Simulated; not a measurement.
# SiC+ (doublet): inputs that go wrong at distance Si1–C2 = 1.837 Å

3 inputs are run for SiC+ (doublet) as typed; the log has to tell whether the result can be used and what must change.

Computed with an electronic-structure code, Gaussian basis. Level: the settings change from run to run.

22 further runs of the same task are left out: 2 for a known fault of the program, 15 that didn't finish, 5 set aside as unsound or not needed.

### 1 The system

The geometry derives from a PBE0/def2-TZVP stationary point (not a proven minimum). One bond is set to the value named and the two fragments are kept rigid.

2 atoms, charge 1, spin multiplicity 2.

Atoms are counted from 1 here; the program's logs count them from 0.

Bond lengths: Si1–C2 1.837 Å.

### 2 Input 1

in.yaml

```yaml
crystal:
  periodic: [false, false, false]
  atoms:
    - {symbol: Si, position_ang: [0.000000, 0.000000, 0.000000]}
    - {symbol: C, position_ang: [0.000000, 0.000000, 3.470434]}
basis:
  gaussian: {orbitals: def2-SVPD}
total_charge: 1
magnetization: {spin_polarized: true, initial_magnetization: 1}
correlation: {method: ccsd_t, electrons: outside_noble_gas}
scf: {lower_state_search: off}
```

Launch:

```console
> dft run in.yaml --threads 1 --pin off --events-out ev --progress --plain --max-ram 2393MiB
```

Output, cut to the lines that bear on the results:

```text
Functional definition: HF
  name "HF"
  cite "Fock, Z. Phys. 61, 126 (1930) doi:10.1007/BF01340294"
  parent pbe
[...]
432 factors; integrals over basis functions are off by at most 5.1e-4 eV
[...]
mean field -8874.26778675 eV, -326.1233259684 hartree, gradient 2.0e-6 eV, S^2 1.725896; 0 other end points of the search recorded, 0 dependent functions left out
6 core orbitals not correlated: weight in the atoms' cores, before any rotation towards them, 1.000 or more for the frozen orbitals, at most 0.000 for the correlated occupied ones
reference -8874.26778675 eV, -326.1233259684 hartree; 4, 3 occupied and 34, 35 virtual orbitals, 432 factors
second order -2.50710926 eV of doubles, -0.00000000 eV of singles
cycle   1  -3.19448153 eV  change   -6.9e-1 eV  update   7.7e-2
[...]
cycle  18  -3.60609377 eV  change   -6.6e-6 eV  update   7.2e-6
perturbative correction -0.07397396 eV, -0.0027184931 hartree
Total energy: -8877.94785448 eV, -326.2585659631 hartree
Checks for a lower state left out: stability, starts, cluster_reference, orbital_swaps, neighbouring_geometries, increment
```

Wall time 0.81 s (1 thread of AMD EPYC 7R43, shared host).

What is wrong: The run converged, which proves nothing about the input. The coordinates are scaled by the bohr-ångström factor. The shortest distance is 3.47 Å, against 1.84 Å in the geometry of step 1. Its energy belongs to another geometry. Fix: restore the coordinates in ångström.

### 3 Input 2

in.yaml

```yaml
crystal:
  periodic: [false, false, false]
  atoms:
    - {symbol: Si, position_ang: [0.000000, 0.000000, 0.000000]}
    - {symbol: C, position_ang: [0.000000, 0.000000, 1.836500]}
basis:
  gaussian: {orbitals: cc-pVDZ}
total_charge: 1
magnetization: {spin_polarized: false, initial_magnetization: 1}
correlation: {active_space: {ras: {orbitals: [3, 1, 22], electrons: 27, max_holes: 2, max_particles: 2}, fixed_orbitals: true}}
output: {forces: true}
```

The command is unchanged.

Output:

```text
Functional definition: HF
  name "HF"
  cite "Fock, Z. Phys. 61, 126 (1930) doi:10.1007/BF01340294"
  parent pbe
  exchange = exact_x
  correlation = 0
318 factors; integrals over basis functions are off by at most 8.6e-4 eV
mean field evaluation 1: about -8872.9158 eV, gradient 2.9e1 eV
mean field evaluation 2: about -8872.9189 eV, gradient 2.9e1 eV
mean field evaluation 4: about -8876.4645 eV, gradient 3.1e0 eV
mean field evaluation 8: about -8876.7761 eV, gradient 1.8e-1 eV
mean field evaluation 16: about -8876.8665 eV, gradient 6.9e-1 eV
mean field evaluation 32: about -8877.8011 eV, gradient 8.2e-2 eV
mean field evaluation 64: about -8877.8012 eV, gradient 1.9e-4 eV
mean field evaluation 96: about -8878.0032 eV, gradient 2.5e0 eV
mean field evaluation 128: about -8878.1362 eV, gradient 6.2e-1 eV
mean field evaluation 160: about -8876.6473 eV, gradient 2.1e0 eV
mean field -8878.13664677 eV, -326.2655039516 hartree, gradient 8.6e-7 eV, S^2 0.750000; 17 other end points of the search recorded, 0 dependent functions left out
reference -8878.13664677 eV, -326.2655039516 hartree; 10, 9 occupied and 22, 23 virtual orbitals, 318 factors
Error: 27 electrons in 26 orbitals form no window around the highest filled level of the reference
```

It took 0.85 s on 1 thread of AMD EPYC 7R43, shared host.

What is wrong: The run stopped with an error. The electron count of the restricted space is wrong. Fix: count the correlated electrons again.

### 4 Input 3

in.yaml

```yaml
crystal:
  periodic: [false, false, false]
  atoms:
    - {symbol: Si, position_ang: [0.000000, 0.000000, 0.000000]}
    - {symbol: C, position_ang: [0.000000, 0.000000, 1.836500]}
basis:
  gaussian: {orbitals: "6-31++G**"}
total_charge: 1
magnetization: {spin_polarized: false, initial_magnetization: 1}
correlation: {active_space: {window: {electrons: 3, orbitals: 3}, states: [{multiplicity: 2, weights: [1, 1]}], root: 5}}
```

Launched as before.

Output:

```text
Error: the active space averages no state 5, counted from zero
```

It took 0.06 s on 1 thread of AMD EPYC 7R43, shared host.

**Diagnosis.** The run was refused. The root asked for lies beyond the states averaged. Cure: average more states or name a lower root.

### 5 Summary

```csv
input,level,ended,cause,time
1,CCSD(T) on UHF/def2-SVPD,converged,the coordinates are scaled by the bohr-ångström factor,0.81 s
2,CISD/cc-pVDZ,stopped by an error,the electron count of the restricted space is wrong,0.85 s
3,"CASSCF(3,3)/6-31++G**",refused,the root asked for lies beyond the states averaged,0.06 s
```

1 converged, 1 stopped by an error, 1 refused. The input that converges on a wrong geometry or spin is the dangerous one: no error points at it, so geometry and ⟨S²⟩ have to be checked.
